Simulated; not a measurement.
Si2Mo (MoSi2 or CaC2 type, I4/mmm), plane-wave PAW PBE, all energies at zero smearing, with the estimated change up to a 700 eV cutoff added, with one set of potentials and settings (totals compare only within such a set). Cell of 3 atoms (2 Si, 1 Mo): -6229.163 eV.

| element | reference phase | E (eV/atom) |
|---|---|---|
| Si | Fd-3m, 2 atoms in the cell | -635.8114 |
| Mo | Im-3m, 1 atoms in the cell | -4956.0557 |

Formation energy per atom, worked out: (-6229.163 − 2×(-635.8114) − 1×(-4956.0557))/3 = -0.495 eV/atom (-48 kJ per mol of atoms), at 0 K, without zero-point energy or fitted corrections.

Measured, for comparison: ΔH_f (eV/atom) -0.50 [room temperature; 298 K; as given in Amanda Wang, Ryan Kingsbury, Matthew McDermott et al., Scientific Reports (2021), doi:10.1038/s41598-021-94550-5] against -0.49. The calculation is for a static lattice.

The PBE relaxation kept the symmetry of its start. No spin polarisation was allowed. The references are the lowest solids computed at this level, not always the standard phases.

Potentials: the earlier of the program's two PAW sets.
